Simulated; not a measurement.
According to DFT-LDA with PAW potentials, RbBr in the rock salt structure (Fm-3m) relaxes to a = 6.668 Å. Rb has 6 nearest neighbours from 3.33 Å (octahedral); Br has 6 nearest neighbours from 3.33 Å (octahedral). Its formation energy from the elements is -1.76 eV/atom, with no fitted shifts.

It is gapped at this level: 4.16 eV (direct). The valence maximum lies at Γ and the conduction minimum at Γ. Electrons at the band edge weigh 0.34 mₑ (isotropic).

An equation-of-state fit gives a bulk modulus of 18.4 GPa. The relaxed-ion elastic constants in GPa are C11 = 46.1, C12 = 4.6, C44 = 3.8. The elastic constants imply a Debye temperature near 148 K. Perturbation theory gives ε∞ = 2.73. Letting the ions move raises it to ε0 = 4.85. Born charges are Rb +1.14, Br -1.14 e. The phonon dispersion is stable (no imaginary branch). Without the LO–TO term the highest mode at Γ lies at 99 cm^-1.

Measured, for comparison: gap (eV) 7.20 [temperature not stated; as given in arXiv:cond-mat/9809176] against 4.16 (no spin–orbit coupling); a (Å) 6.822 [0 K or low temperature; as given in Klaus Doll, Hermann Stoll, Physical review. B, Condensed matter (1998), arXiv:cond-mat/9801031] against 6.668; B₀ (GPa) 16.0 [0 K or low temperature; 4 K; as given in Klaus Doll, Hermann Stoll, Physical review. B, Condensed matter (1998), arXiv:cond-mat/9801031] against 18.4. The calculation is for a static lattice.

The LDA relaxation kept the symmetry of its start. The references are the lowest solids computed at this level, not always the standard phases. Spin–orbit coupling is left out wherever it is not named.

Potentials: the later of the program's two PAW sets.
